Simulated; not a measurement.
TiC (rock salt, space group No. 225), DFT-PBE with PAW potentials, all energies at zero smearing, with the estimated change up to a 700 eV cutoff added, with one set of potentials and settings (totals compare only within such a set). Cell of 2 atoms (1 Ti, 1 C): -2752.279 eV.

```
element                reference phase  E (eV/atom)
-------  -----------------------------  -----------
Ti         P6/mmm, 3 atoms in the cell   -2499.6763
C        P6_3/mmc, 4 atoms in the cell    -250.9463
```

Formation energy per atom, worked out: (-2752.279 − 1×(-2499.6763) − 1×(-250.9463))/2 = -0.828 eV/atom (-80 kJ per mol of atoms), at 0 K, without zero-point energy or fitted corrections.

Measured, for comparison: ΔH_f (eV/atom) -0.96 [room temperature; 298 K; as given in Amanda Wang, Ryan Kingsbury, Matthew McDermott et al., Scientific Reports (2021), doi:10.1038/s41598-021-94550-5] against -0.83. The calculation is for a static lattice.

Space group Fm-3m (rock salt). Symmetry was held in the PBE relaxation. The run is not spin-polarised. The references are the lowest solids computed at this level, not always the standard phases.

Potentials: the earlier of the program's two PAW sets.
